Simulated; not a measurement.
We consider rock-salt ScN, described by HSE06 (plane waves, PAW).

Settings: plane-wave cutoff 460 eV, 10×10×10 k mesh, Fermi–Dirac smearing 0.01 eV, scalar-relativistic PAW data made under PBE.

Results at a series of volumes:

```csv
V (Å³/atom),E − E_lowest (meV/atom),P (GPa)
10.744,20.27,12.22
11.027,4.60,5.67
11.246,0.00,1.14
11.592,4.55,-5.19
11.875,17.73,-9.67
```

**Question.** Estimate the bulk modulus and its pressure derivative from these points.

**Answer.** V0 = 11.305 Å³/atom, B0 = 217 GPa, B′ = 4.1 (fit to the energies at full precision).

Measured, for comparison: equilibrium volume per atom 11.40 Å³/atom (room temperature, no zero-point or thermal correction; as tabulated in Ekuma et al. (2012), arXiv:1206.4277). Computed (rounded) less measured: equilibrium volume per atom -0.9 %. A static lattice is as a rule a little smaller and stiffer than an uncorrected measurement, which can account for part of this.

It cost about 13 core-minutes (a rough figure) of CPU time.
